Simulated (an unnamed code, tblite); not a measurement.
Chalcopyrite AgGaSe2, band gap

Reference value: 1.83 eV (measured, temperature not stated, not corrected to a static lattice, direct or pseudo-direct at Γ; as tabulated in Ghosh et al. (2024), arXiv:2401.16805).

```csv
level (code),value (eV),cell (Å³/atom)
GFN1-xTB (tblite),0.45,24.57
r²SCAN+SOC (unnamed code),0.97,24.42
HSE06+SOC (unnamed code),(withheld),24.42
```

Some entries are withheld; supply them.


- HSE06+SOC (unnamed code), value (eV): 1.52

Differences against the reference: GFN1-xTB -1.38 eV, r²SCAN+SOC -0.86 eV, HSE06+SOC -0.31 eV.

Leaving aside GFN1-xTB (doubt noted below): Closest of the ranked levels: HSE06+SOC (-0.31 eV). Among them r²SCAN+SOC (-0.86 eV) misses by most. Of the ranked levels only HSE06+SOC lands within 0.5 eV.

Semilocal Kohn–Sham gaps run low as a rule, and all computed gaps are for a static lattice, while measured ones hold electron–phonon shifts unless said otherwise. Levels without +SOC have no spin–orbit coupling; where heavier elements are present it shifts gaps, mostly down, and can invert bands.  GFN1-xTB: the gap is read on the k mesh or supercell of the run alone and can be too large. GFN1-xTB: the method was fitted mainly to molecules. Values are at the measured cell; GFN1-xTB at the level's own equilibrium cell. Cutoffs and k meshes differ between the levels. The unnamed code's density-functional and Hartree–Fock values are scalar-relativistic unless marked +SOC, with PAW data made under PBE.

Differences are worked out from the printed values.
